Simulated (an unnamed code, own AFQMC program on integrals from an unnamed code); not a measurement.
# SO+ (doublet): quantum Monte Carlo beside coupled cluster, 6-31G, part 2 of 3

unnamed code, Gaussian basis, and an in-house AFQMC program on its integrals; all values are calculated; 6-31G, frozen cores. Earlier steps stand in the parts before.

## 13. Phaseless AFQMC, CISD trial on UHF

It reads the integrals that the CCSD(T) run on this determinant wrote.

Command:

```console
$ afqmc ham --method phaseless --trial cisd --walkers 180 --populations 1 --least-time 40 --time-step 0.005 --steps-per-block 50 --equilibration-blocks 28 --max-blocks 300 --target-error 0.0004 --factor-cut 1e-05 --start spin_pure --seed 8515 --release-times 0.24,0.51,0.99,1.62,2.4 --release-step 0.03 --release-every 4 --taylor-order 6
```

Log:

```text
orbitals 16  electrons 6 5  factors 88 of 220
reference energy -471.87785531 Eh
CCSD correlation -0.17619181 Eh in 23 cycles, weight of the determinant in the CISD state 0.5595
energy of the start -472.006041 Eh
 block  time / (1/Eh)  mean weight  energy / Eh
     1     0.250  1.0009  -472.029461
     2     0.500  0.9997  -472.042456
     3     0.750  0.9997  -472.043234
     4     1.000  1.0004  -472.044779
     5     1.250  1.0007  -472.048184
     6     1.500  1.0002  -472.047756
     7     1.750  1.0002  -472.053773
     8     2.000  1.0005  -472.049817
     9     2.250  0.9995  -472.052838
    10     2.500  0.9997  -472.053857
    17     4.250  0.9998  -472.055042
    25     6.250  0.9991  -472.060771
    33     8.250  0.9996  -472.047358
    41    10.250  0.9991  -472.058635
    49    12.250  0.9999  -472.056226
    57    14.250  0.9992  -472.041870
    65    16.250  0.9994  -472.061173
    73    18.250  0.9983  -472.053174
    81    20.250  1.0010  -472.061769
    89    22.250  1.0002  -472.070375
    97    24.250  0.9999  -472.063130
   105    26.250  1.0008  -472.054743
   113    28.250  0.9991  -472.058582
   121    30.250  1.0012  -472.060639
   129    32.250  1.0010  -472.059832
   137    34.250  1.0006  -472.063542
   145    36.250  1.0003  -472.064328
   153    38.250  1.0001  -472.096870
   161    40.250  1.0009  -472.058768
   169    42.250  0.9995  -472.067609
   177    44.250  0.9998  -472.082136
   185    46.250  0.9999  -472.054788
   193    48.250  0.9994  -472.069962
   201    50.250  1.0005  -472.066778
   209    52.250  0.9999  -472.065094
   217    54.250  0.9999  -472.076336
   225    56.250  0.9981  -472.072504
   233    58.250  1.0007  -472.058396
   241    60.250  1.0008  -472.059302
   249    62.250  0.9987  -472.052698
   257    64.250  1.0003  -472.072965
   265    66.250  1.0000  -472.073428
   273    68.250  1.0022  -472.062578
   281    70.250  1.0003  -472.057237
   289    72.250  1.0002  -472.049725
   297    74.250  1.0005  -472.060291
   305    76.250  0.9994  -472.069665
   313    78.250  1.0002  -472.054613
   321    80.250  0.9995  -472.062046
blocks merged  error / Eh  count
     1  0.000555  300
     2  0.000699  150
     4  0.000824  75
     8  0.000972  37
    16  0.001214  18
    32  0.001362  9
released: time / (1/Eh)  energy / Eh  error  mean overlap
  0.24  -472.062960  0.001415  1.0012
  0.51  -472.063480  0.001026  1.0053
  0.99  -472.063719  0.001077  1.0096
  1.62  -472.063853  0.001088  1.0158
  2.40  -472.064858  0.001575  1.0262
energy -472.061601 +/- 0.001214 Eh
```

Energy -12845.4506 ± 0.0330 eV. The run doesn't count as converged. Caveats: constraint bias not in the error; error above the target.

## 14. Free-projection AFQMC, CISD trial on UHF

It reads the integrals that the CCSD(T) run on this determinant wrote.

Command:

```console
$ afqmc ham --method free --trial cisd --walkers 180 --time-step 0.03 --max-blocks 80 --target-error 0.0004 --factor-cut 1e-05 --seed 2708 --times 0,0.21,0.42,0.81,1.2,1.8,2.4,3 --taylor-order 8
```

Log:

```text
orbitals 16  electrons 6 5  factors 88 of 220
reference energy -471.87785531 Eh
CCSD correlation -0.17619181 Eh in 23 cycles, weight of the determinant in the CISD state 0.5595
repeat  energy at the last time / Eh  error
    10  -472.061591  0.002652
    20  -472.064664  0.001633
    30  -472.064933  0.001311
    40  -472.065647  0.001271
    50  -472.065251  0.001243
    60  -472.065130  0.001176
    70  -472.064921  0.001153
    80  -472.065112  0.001076
time / (1/Eh)  energy / Eh  error  mean overlap
  0.00  -472.055079  0.000572  1.7904
  0.21  -472.058193  0.000565  1.7940
  0.42  -472.060896  0.000617  1.7947
  0.81  -472.062687  0.000717  1.7997
  1.20  -472.063154  0.000691  1.8226
  1.80  -472.064285  0.000852  1.8230
  2.40  -472.063578  0.000753  1.8502
  3.00  -472.065112  0.001076  1.8654
energy -472.065112 +/- 0.001076 Eh
```

Energy -12845.5461 ± 0.0293 eV. Caveats: remainder of the start not in the error; start is not spin pure; error above the target.

## 15. Phaseless AFQMC, CISD trial on UHF (settings varied)

It reads the integrals that the CCSD(T) run on this determinant wrote.

Command:

```console
$ afqmc ham --method phaseless --trial cisd --walkers 40 --populations 1 --least-time 40 --time-step 0.0025 --steps-per-block 50 --equilibration-blocks 24 --max-blocks 160 --target-error 0.0008 --factor-cut 1e-06 --start spin_pure --seed 2980 --taylor-order 8
```

Log:

```text
orbitals 16  electrons 6 5  factors 98 of 220
reference energy -471.87785531 Eh
CCSD correlation -0.17619172 Eh in 23 cycles, weight of the determinant in the CISD state 0.5595
energy of the start -472.006041 Eh
 block  time / (1/Eh)  mean weight  energy / Eh
     1     0.125  0.9994  -472.017865
     2     0.250  1.0003  -472.027324
     3     0.375  1.0004  -472.043282
     4     0.500  0.9997  -472.048755
     5     0.625  0.9991  -472.067632
     6     0.750  1.0002  -472.060722
     7     0.875  1.0005  -472.070725
     8     1.000  0.9995  -472.058229
     9     1.125  0.9992  -472.057979
    10     1.250  1.0004  -472.069055
    13     1.625  0.9988  -472.058263
    17     2.125  0.9996  -472.057493
    21     2.625  0.9998  -472.063493
    25     3.125  0.9990  -472.054839
    29     3.625  1.0004  -472.066947
    33     4.125  0.9995  -472.068209
    37     4.625  1.0001  -472.066207
    41     5.125  1.0003  -472.070985
    45     5.625  1.0006  -472.096292
    49     6.125  0.9996  -472.083860
    53     6.625  0.9985  -472.090544
    57     7.125  0.9994  -472.065429
    61     7.625  1.0015  -472.121272
    65     8.125  0.9994  -472.103329
    69     8.625  0.9987  -472.059282
    73     9.125  0.9993  -472.068652
    77     9.625  0.9991  -472.103896
    81    10.125  0.9998  -472.063293
    85    10.625  1.0007  -472.056970
    89    11.125  1.0012  -472.067930
    93    11.625  0.9986  -472.079585
    97    12.125  1.0003  -472.062573
   101    12.625  1.0000  -472.061609
   105    13.125  1.0000  -472.070533
   109    13.625  0.9999  -472.086440
   113    14.125  0.9996  -472.056833
   117    14.625  1.0011  -472.085585
   121    15.125  0.9991  -472.076944
   125    15.625  1.0005  -472.089666
   129    16.125  1.0012  -472.057380
   133    16.625  1.0008  -472.041091
   137    17.125  0.9990  -472.050444
   141    17.625  1.0001  -472.053731
   145    18.125  0.9999  -472.053601
   149    18.625  1.0007  -472.061531
   153    19.125  1.0009  -472.056145
   157    19.625  0.9995  -472.051132
   161    20.125  0.9998  -472.056748
   165    20.625  1.0000  -472.039804
   169    21.125  0.9987  -472.064311
   173    21.625  0.9991  -472.046691
   177    22.125  0.9994  -472.081020
   181    22.625  0.9979  -472.069337
blocks merged  error / Eh  count
     1  0.001536  160
     2  0.001972  80
     4  0.002459  40
     8  0.002968  20
    16  0.003315  10
energy -472.068406 +/- 0.002968 Eh
```

Hardware: 1 thread of Arm Neoverse V1, shared host.

Energy -12845.6357 ± 0.0808 eV. The run doesn't count as converged. Caveats: constraint bias not in the error; error not settled; error above the target.

## 16. Phaseless AFQMC, CISD trial on UHF (settings varied)

It reads the integrals that the CCSD(T) run on this determinant wrote.

Command:

```console
$ afqmc ham --method phaseless --trial cisd --walkers 20 --populations 1 --least-time 40 --time-step 0.04 --steps-per-block 5 --equilibration-blocks 15 --max-blocks 300 --target-error 0.0008 --factor-cut 1e-05 --start spin_pure --seed 4998 --taylor-order 6
```

Log:

```text
orbitals 16  electrons 6 5  factors 88 of 220
reference energy -471.87785531 Eh
CCSD correlation -0.17619181 Eh in 23 cycles, weight of the determinant in the CISD state 0.5595
energy of the start -472.006041 Eh
 block  time / (1/Eh)  mean weight  energy / Eh
     1     0.200  0.9907  -472.030806
     2     0.400  1.0109  -472.042956
     3     0.600  0.9761  -472.036792
     4     0.800  0.9798  -472.036830
     5     1.000  1.0375  -472.025411
     6     1.200  0.9877  -472.032277
     7     1.400  1.0146  -472.054681
     8     1.600  1.0061  -472.065054
     9     1.800  1.0213  -472.109897
    10     2.000  1.0197  -472.079808
    15     3.000  1.0205  -472.082690
    22     4.400  1.0249  -472.041463
    29     5.800  0.9893  -472.053489
    36     7.200  0.9987  -472.047576
    43     8.600  1.0068  -472.066907
    50    10.000  1.0107  -472.036141
    57    11.400  0.9756  -472.042244
    64    12.800  0.9817  -472.054205
    71    14.200  1.0094  -472.034957
    78    15.600  0.9865  -472.066882
    85    17.000  0.9969  -472.056890
    92    18.400  0.9743  -472.046079
    99    19.800  0.9910  -472.068906
   106    21.200  0.9716  -472.026024
   113    22.600  0.9675  -472.020326
   120    24.000  1.0157  -472.044084
   127    25.400  1.0239  -472.162847
   134    26.800  0.9801  -472.061180
   141    28.200  1.0044  -472.082063
   148    29.600  0.9618  -472.077218
   155    31.000  1.0118  -472.051368
   162    32.400  0.9945  -472.086751
   169    33.800  1.0257  -472.056985
   176    35.200  1.0053  -472.045679
   183    36.600  0.9676  -472.049828
   190    38.000  0.9743  -472.073883
   197    39.400  1.0003  -472.089880
   204    40.800  1.0134  -472.062399
   211    42.200  1.0190  -472.081709
   218    43.600  1.0120  -472.061266
   225    45.000  0.9725  -472.037138
   232    46.400  1.0086  -472.036959
   239    47.800  0.9990  -472.107291
   246    49.200  0.9966  -472.031089
   253    50.600  1.0193  -472.059577
   260    52.000  0.9968  -472.047484
   267    53.400  1.0296  -472.100244
   274    54.800  1.0313  -472.079926
   281    56.200  1.0178  -472.059649
   288    57.600  0.9743  -472.075028
   295    59.000  0.9893  -472.047388
   302    60.400  1.0084  -472.057474
   309    61.800  1.0215  -472.057123
blocks merged  error / Eh  count
     1  0.001346  300
     2  0.001662  150
     4  0.001938  75
     8  0.002274  37
    16  0.002200  18
    32  0.001927  9
energy -472.061314 +/- 0.002274 Eh
```

Energy -12845.4427 ± 0.0619 eV. Caveats: constraint bias not in the error; error above the target.

## 17. CCSD(T) on ROHF

The input, in.yaml:

```yaml
crystal:
  periodic: [false, false, false]
  atoms:
    - {symbol: O, position_ang: [0.000000, 0.000000, 0.000000]}
    - {symbol: S, position_ang: [0.000000, 0.000000, 1.642500]}
basis:
  gaussian: {orbitals: 6-31G}
total_charge: 1
magnetization: {spin_polarized: false, initial_magnetization: 1}
correlation: {method: ccsd_t, electrons: outside_noble_gas, hamiltonian_folder: ham}
```

Command:

```console
$ dft run in.yaml --threads 1 --pin off --events-out ev --progress --plain --max-ram 1843MiB
```

Log, shortened:

```text
Functional definition: HF
  name "HF"
  cite "Fock, Z. Phys. 61, 126 (1930) doi:10.1007/BF01340294"
  parent pbe
[...]
220 factors; integrals over basis functions are off by at most 1.8e-4 eV
[...]
mean field -12838.84130385 eV, -471.8187154372 hartree, gradient 1.8e-6 eV, S^2 0.750000; 8 other end points of the search recorded, 0 dependent functions left out
[...]
determinant -12838.84130385 eV, -471.8187154372 hartree, with singles and doubles -12845.04096441 eV, -472.0465487606 hartree
[...]
second order -7.93137528 eV of doubles, -0.07880251 eV of singles
cycle   1  -6.02529983 eV  change     1.4e0 eV  update   1.6e-1
[...]
cycle  16  -6.76785110 eV  change    1.3e-5 eV  update   4.6e-6
perturbative correction -0.37621538 eV, -0.0138256602 hartree
WARN: the results are in doubt because among natural orbitals full CI differs from the method by -0.151 eV
Total energy: -12845.42938130 eV, -472.0608228181 hartree
In doubt: among natural orbitals full CI differs from the method by -0.151 eV
```

Run time: 1.8 s. Hardware: 1 thread of Arm Neoverse V1, shared host.

From the report: correlation -7.1441 eV; T1 0.036; largest double amplitude 0.22. Mind the lines of doubt at the end of the log.

This run also writes the integrals to the folder ham.

## 18. CCSDT(Q) on ROHF

Edit in.yaml of step 17 so:

```diff
@@ -9,2 +9,2 @@
 magnetization: {spin_polarized: false, initial_magnetization: 1}
-correlation: {method: ccsd_t, electrons: outside_noble_gas, hamiltonian_folder: ham}
+correlation: {method: ccsdt_q, electrons: outside_noble_gas}
```

Launched as before.

Log, shortened:

```text
Functional definition: HF
  name "HF"
  cite "Fock, Z. Phys. 61, 126 (1930) doi:10.1007/BF01340294"
  parent pbe
[...]
389 factors; integrals over basis functions are off by at most 7.4e-8 eV
[...]
mean field -12838.84137170 eV, -471.8187179307 hartree, gradient 1.7e-6 eV, S^2 0.750000; 8 other end points of the search recorded, 0 dependent functions left out
[...]
determinant -12838.84137170 eV, -471.8187179307 hartree, with singles and doubles -12845.04106981 eV, -472.0465526341 hartree
[...]
reference -12838.28538440 eV, -471.7982857744 hartree; 6, 5 occupied and 10, 11 virtual orbitals, 389 factors
second order -7.93143700 eV of doubles, -0.07880363 eV of singles
cycle   1  -6.02533242 eV  change     1.4e0 eV  update   1.7e-1
[...]
cycle  23  -7.13045808 eV  change   -4.9e-8 eV  update   3.9e-7
perturbative correction -0.15396671 eV, -0.0056581723 hartree
WARN: these amplitudes may be one of several solutions (largest doubles amplitude 0.24, level shift 1.86 eV)
Total energy: -12845.56980920 eV, -472.0659834481 hartree
```

Run time: 6 s. Hardware: 1 thread of Arm Neoverse V1, shared host.

From the report: correlation -7.2844 eV; T1 0.032; largest double amplitude 0.24. The report flags that the cluster equations may have other roots.

## 19. CCSDTQ on ROHF

Edit in.yaml of step 18 so:

```diff
@@ -9,2 +9,2 @@
 magnetization: {spin_polarized: false, initial_magnetization: 1}
-correlation: {method: ccsdt_q, electrons: outside_noble_gas}
+correlation: {method: ccsdtq, electrons: outside_noble_gas}
```

Same command.

Log, shortened:

```text
Functional definition: HF
  name "HF"
  cite "Fock, Z. Phys. 61, 126 (1930) doi:10.1007/BF01340294"
  parent pbe
[...]
389 factors; integrals over basis functions are off by at most 7.4e-8 eV
[...]
mean field -12838.84137170 eV, -471.8187179307 hartree, gradient 1.7e-6 eV, S^2 0.750000; 8 other end points of the search recorded, 0 dependent functions left out
[...]
determinant -12838.84137170 eV, -471.8187179307 hartree, with singles and doubles -12845.04106981 eV, -472.0465526341 hartree
[...]
reference -12838.28538440 eV, -471.7982857744 hartree; 6, 5 occupied and 10, 11 virtual orbitals, 389 factors
second order -7.93143700 eV of doubles, -0.07880363 eV of singles
cycle   1  -6.02533242 eV  change     1.4e0 eV  update   1.8e-1
[...]
cycle  24  -7.24659900 eV  change   -1.2e-7 eV  update   7.5e-7
WARN: these amplitudes may be one of several solutions (largest doubles amplitude 0.25, level shift 1.86 eV)
Total energy: -12845.53198340 eV, -472.0645933758 hartree
```

Wall time 56 s (1 thread of Arm Neoverse V1, shared host); peak memory 0.48 GiB.

From the report: correlation -7.2466 eV; T1 0.033; largest double amplitude 0.25. The report flags that the cluster equations may have other roots.

(Part 2 of 3 ends here.)
